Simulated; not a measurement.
**SiSO (singlet): correlated methods under varied settings at a displaced geometry (v2)**

Aim: run SiSO (singlet) at one geometry under a spread of methods and options, and see what each costs and gives.

The runs use an electronic-structure code, Gaussian basis; the settings change from run to run.

15 further runs of the same task are left out: 6 for a known fault of the program, 2 that didn't finish, 7 set aside as unsound or not needed.

## 1. The geometry

The geometry is a PBE0/def2-TZVP stationary point (not a proven minimum) with its atoms shifted at random (size 0.100 Å).

3 atoms, charge 0, spin multiplicity 1.

Atoms are counted from 1 here; the program's logs count them from 0.

Bond lengths: O1–Si2 1.504 Å, Si2–S3 1.925 Å. Angles: O1–Si2–S3 171.3°.

## 2. CCSD(T) on RHF/STO-3G

Contents of in.yaml:

```yaml
crystal:
  periodic: [false, false, false]
  atoms:
    - {symbol: O, position_ang: [0.084376, 0.005225, 1.637998]}
    - {symbol: Si, position_ang: [-0.080498, 0.013599, 0.142591]}
    - {symbol: S, position_ang: [-0.003878, -0.018825, -1.780589]}
basis:
  gaussian: {orbitals: STO-3G}
magnetization: {spin_polarized: false}
correlation: {method: ccsd_t, electrons: outside_noble_gas}
output: {forces: true}
```

The run is started by

```
dft run in.yaml --threads 1 --pin off --events-out ev --progress --plain --max-ram 2393MiB
```

What it wrote (excerpt; [...] marks lines left out):

```text
Functional definition: HF
  name "HF"
  cite "Fock, Z. Phys. 61, 126 (1930) doi:10.1007/BF01340294"
  parent pbe
[...]
261 factors; integrals over basis functions are off by at most 3.0e-5 eV
[...]
mean field -20477.33628426 eV, -752.5282284093 hartree, gradient 7.9e-6 eV, S^2 0.000000; 0 other end points of the search recorded, 0 dependent functions left out
11 core orbitals not correlated: weight in the atoms' cores, before any rotation towards them, 0.999 or more for the frozen orbitals, at most 0.000 for the correlated occupied ones
reference -20477.33628426 eV, -752.5282284093 hartree; 8, 8 occupied and 4, 4 virtual orbitals, 261 factors
second order -4.59526381 eV of doubles, -0.00000000 eV of singles
cycle   1  -3.60853617 eV  change    9.9e-1 eV  update   2.3e-1
[...]
cycle  13  -4.37072868 eV  change    1.5e-7 eV  update   2.0e-6
perturbative correction -0.69966154 eV, -0.0257120874 hartree
[...]
Total energy: -20482.40667448 eV, -752.7145618132 hartree
Atom 0 at     0.084376     0.005225     1.637998 Å, force     0.392639    -0.013226     4.177509 eV/Å
Atom 1 at    -0.080498     0.013599     0.142591 Å, force    -0.364898     0.015939    -3.547709 eV/Å
Atom 2 at    -0.003878    -0.018825    -1.780589 Å, force    -0.027741    -0.002713    -0.629800 eV/Å
Dipole moment:    -0.046165     0.007526     0.056742 e Å
```

Wall time 1.3 s (1 thread of AMD EPYC, shared host).

From the report: correlation -5.0704 eV; T1 0.034; largest double amplitude 0.09.

## 3. MP2 on RHF/6-31G

in.yaml, as its differences from that of step 2:

```diff
@@ -7,5 +7,5 @@
 basis:
-  gaussian: {orbitals: STO-3G}
+  gaussian: {orbitals: 6-31G}
 magnetization: {spin_polarized: false}
-correlation: {method: ccsd_t, electrons: outside_noble_gas}
-output: {forces: true}
+hamiltonian: {pseudopotentials: {relativity: scalar}}
+correlation: {method: mp2, electrons: all}
```

The command is unchanged.

What it wrote:

```text
Functional definition: HF
  name "HF"
  cite "Fock, Z. Phys. 61, 126 (1930) doi:10.1007/BF01340294"
  parent pbe
  exchange = exact_x
  correlation = 0
359 factors; integrals over basis functions are off by at most 7.8e-5 eV
mean field evaluation 1: about -20750.3627 eV, gradient 4.2e1 eV
mean field evaluation 2: about -20750.4470 eV, gradient 4.2e1 eV
mean field evaluation 4: about -20754.5653 eV, gradient 4.1e0 eV
mean field evaluation 8: about -20754.6449 eV, gradient 1.2e-1 eV
mean field evaluation 16: about -20736.5303 eV, gradient 5.4e1 eV
mean field -20754.64498538 eV, -762.7191352092 hartree, gradient 3.7e-6 eV, S^2 0.000000; 2 other end points of the search recorded, 0 dependent functions left out
reference -20754.64498538 eV, -762.7191352092 hartree; 19, 19 occupied and 16, 16 virtual orbitals, 359 factors
second order -7.14966945 eV of doubles, -0.00000000 eV of singles
Total energy: -20761.79465483 eV, -762.9818807153 hartree
Relativity: scalar
```

Run time: 1.3 s. Hardware: 1 thread of AMD EPYC, shared host.

## 4. CCSD on RHF/cc-pVDZ

in.yaml, as its differences from that of step 3:

```diff
@@ -7,5 +7,7 @@
 basis:
-  gaussian: {orbitals: 6-31G}
+  gaussian: {orbitals: cc-pVDZ}
 magnetization: {spin_polarized: false}
-hamiltonian: {pseudopotentials: {relativity: scalar}}
-correlation: {method: mp2, electrons: all}
+correlation: {method: ccsd, electrons: outside_noble_gas}
+accuracy: high
+scf: {lower_state_search: light}
+output: {forces: true}
```

Launched as before.

What it wrote (excerpt; [...] marks lines left out):

```text
Functional definition: HF
  name "HF"
  cite "Fock, Z. Phys. 61, 126 (1930) doi:10.1007/BF01340294"
  parent pbe
[...]
975 factors; integrals over basis functions are off by at most 3.7e-9 eV
[...]
mean field -20717.00015087 eV, -761.3357130575 hartree, gradient 7.2e-8 eV, S^2 0.000000; 0 other end points of the search recorded, 0 dependent functions left out
11 core orbitals not correlated: weight in the atoms' cores, before any rotation towards them, 1.000 or more for the frozen orbitals, at most 0.000 for the correlated occupied ones
reference -20717.00015087 eV, -761.3357130575 hartree; 8, 8 occupied and 31, 31 virtual orbitals, 975 factors
second order -10.95294160 eV of doubles, -0.00000000 eV of singles
cycle   1  -10.67865579 eV  change    2.7e-1 eV  update   1.4e-1
[...]
cycle  25  -11.19817552 eV  change  -1.4e-10 eV  update  5.6e-10
[...]
Total energy: -20728.19832639 eV, -761.7472384175 hartree
Atom 0 at     0.084376     0.005225     1.637998 Å, force    -0.041084     0.029345     2.128548 eV/Å
Atom 1 at    -0.080498     0.013599     0.142591 Å, force     0.226795    -0.049279    -1.407815 eV/Å
Atom 2 at    -0.003878    -0.018825    -1.780589 Å, force    -0.185712     0.019934    -0.720732 eV/Å
Dipole moment:    -0.097065     0.012162    -0.216759 e Å
```

Run time: 11 s. Hardware: 1 thread of AMD EPYC, shared host.

From the report: correlation -11.1982 eV; T1 0.025; largest double amplitude 0.05.

## 5. BCCD(T) on RHF/cc-pVDZ

in.yaml, as its differences from that of step 4:

```diff
@@ -9,5 +9,4 @@
 magnetization: {spin_polarized: false}
-correlation: {method: ccsd, electrons: outside_noble_gas}
+correlation: {method: bccd_t, electrons: valence, diis_vectors: 2}
 accuracy: high
-scf: {lower_state_search: light}
 output: {forces: true}
```

The command is unchanged.

What it wrote (excerpt; [...] marks lines left out):

```text
Functional definition: HF
  name "HF"
  cite "Fock, Z. Phys. 61, 126 (1930) doi:10.1007/BF01340294"
  parent pbe
[...]
975 factors; integrals over basis functions are off by at most 3.7e-9 eV
[...]
mean field -20717.00015087 eV, -761.3357130575 hartree, gradient 7.2e-8 eV, S^2 0.000000; 0 other end points of the search recorded, 0 dependent functions left out
11 core orbitals not correlated: weight in the atoms' cores, before any rotation towards them, 1.000 or more for the frozen orbitals, at most 0.000 for the correlated occupied ones
reference -20717.00015087 eV, -761.3357130575 hartree; 8, 8 occupied and 31, 31 virtual orbitals, 975 factors
second order -10.95294160 eV of doubles, -0.00000000 eV of singles
cycle   1  -10.63768688 eV  change    3.2e-1 eV  update   1.4e-1
[...]
cycle  30  -11.13566778 eV  change    1.8e-9 eV  update   1.2e-9
perturbative correction -0.54796937 eV, -0.0201375030 hartree
[...]
Total energy: -20728.68378802 eV, -761.7650788032 hartree
Atom 0 at     0.084376     0.005225     1.637998 Å, force     0.040895     0.023715     2.737605 eV/Å
Atom 1 at    -0.080498     0.013599     0.142591 Å, force     0.121589    -0.036974    -1.723243 eV/Å
Atom 2 at    -0.003878    -0.018825    -1.780589 Å, force    -0.162484     0.013259    -1.014363 eV/Å
Dipole moment:    -0.088257     0.010956    -0.206480 e Å
```

It took 16 s on 1 thread of AMD EPYC, shared host.

From the report: correlation -11.6836 eV; largest double amplitude 0.05.

## 6. CASSCF(8,5)/cc-pVDZ

in.yaml, as its differences from that of step 5:

```diff
@@ -8,4 +8,3 @@
   gaussian: {orbitals: cc-pVDZ}
-magnetization: {spin_polarized: false}
-correlation: {method: bccd_t, electrons: valence, diis_vectors: 2}
+correlation: {active_space: {window: {electrons: 8, orbitals: 5}}}
 accuracy: high
```

Launched as before.

What it wrote (excerpt; [...] marks lines left out):

```text
Functional definition: HF
  name "HF"
  cite "Fock, Z. Phys. 61, 126 (1930) doi:10.1007/BF01340294"
  parent pbe
[...]
975 factors; integrals over basis functions are off by at most 3.7e-9 eV
[...]
mean field -20717.00015087 eV, -761.3357130575 hartree, gradient 7.2e-8 eV, S^2 0.000000; 0 other end points of the search recorded, 0 dependent functions left out
reference -20717.00015087 eV, -761.3357130575 hartree; 19, 19 occupied and 31, 31 virtual orbitals, 975 factors
state -20717.62067031 eV, -761.3585167263 hartree
[...]
Total energy: -20717.62067031 eV, -761.3585167263 hartree
Atom 0 at     0.084376     0.005225     1.637998 Å, force    -0.063708     0.017324     0.714880 eV/Å
Atom 1 at    -0.080498     0.013599     0.142591 Å, force     0.179767    -0.036122    -0.846268 eV/Å
Atom 2 at    -0.003878    -0.018825    -1.780589 Å, force    -0.116059     0.018798     0.131387 eV/Å
Dipole moment:    -0.088640     0.011247    -0.185017 e Å
```

It took 27 s on 1 thread of AMD EPYC, shared host.

From the report: 25 determinants; active occupations 2.00, 2.00, 2.00, 1.96, 0.04.

## 7. All runs side by side

```csv
level,correlated,functions,energy (eV),time
CCSD(T) on RHF/STO-3G,outside noble gas,23,-20482.4067,1.3 s
MP2 on RHF/6-31G (relativity set),all,35,-20761.7947,1.3 s
CCSD on RHF/cc-pVDZ,outside noble gas,50,-20728.1983,11 s
BCCD(T) on RHF/cc-pVDZ,valence,50,-20728.6838,16 s
"CASSCF(8,5)/cc-pVDZ",,50,-20717.6207,27 s
```

## 8. Results

| quantity | value |
| --- | --- |
| runs | 5 |
| quickest | CCSD(T) on RHF/STO-3G, 1.3 s |
| slowest | CASSCF(8,5)/cc-pVDZ, 27 s |

In words: Total energies in different bases, with other cores or another treatment of relativity can't be set against each other. CASSCF(8,5)/cc-pVDZ took 21 times as long as CCSD(T) on RHF/STO-3G; the jobs differ in more than the method.
